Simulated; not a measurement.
System: bcc V. Method: PBE (plane waves, PAW).

Run with plane-wave cutoff 500 eV, 4×4×4 k mesh, Fermi–Dirac smearing 0.1 eV, cell of 54 sites, scalar-relativistic PAW data made under PBE.

**Question.** What does this level give for the vacancy formation energy and vacancy formation energy before relaxation?

**Answer.** 
* **vacancy formation energy**: 2.52 eV
* **vacancy formation energy before relaxation**: 2.91 eV

Measured, for comparison: vacancy formation energy 2.15 ± 0.05 eV (midpoint of the printed range, monovacancy, our sources range from 2.07 to 2.15; as tabulated in Byggmästar et al. (2020), arXiv:2006.14365). Computed (rounded) less measured: vacancy formation energy +0.37 eV (+0.37 eV to +0.45 eV over the range).

Note: energies are extrapolated to zero smearing, and mesh and cell size move such values by some hundredths of an eV or more.

Computed values are for the static lattice.

It cost very roughly 50 core-minutes of CPU time.
